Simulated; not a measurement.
With DFT-LDA with PAW potentials, AlNi in the CsCl type structure (Pm-3m) relaxes to a = 2.832 Å. Against the elements it lies at -0.71 eV/atom, with no fitted shifts.

Electronic character: metallic (no gap).

The bulk modulus is 186 GPa. The relaxed-ion elastic constants in GPa are C11 = 241, C12 = 158, C44 = 133. The elastic constants imply a Debye temperature near 541 K. The highest mode at Γ lies at 307 cm⁻¹.

Measured, for comparison: a (Å) 2.882 [static lattice; 0 K; as given in H. Levämäki, M. P. J. Punkkinen, K. Kokko et al., Physical Review B (2014), arXiv:1402.3671] against 2.832; B₀ (GPa) 156 [room temperature; as given in arXiv:1910.09660] against 186; ΔH_f (eV/atom) -0.64 [room temperature; 298 K; as given in Amanda Wang, Ryan Kingsbury, Matthew McDermott et al., Scientific Reports (2021), doi:10.1038/s41598-021-94550-5] against -0.71. The calculation is for a static lattice.

The cell was relaxed with LDA under the symmetry of its start. No spin polarisation was allowed. As this level gives no gap, shear constants depend on the k-mesh and smearing (Fermi–Dirac, 0.1 eV here). As this level gives no gap, phonon frequencies hold no LO–TO term and depend on the k-mesh and smearing (Fermi–Dirac, 0.1 eV here). The references are the lowest solids computed at this level, not always the standard phases.

Potentials: the earlier of the program's two PAW sets. The files were generated under PBE; for other functionals the program regenerates the frozen cores, and for LDA and PBEsol the local potential too.
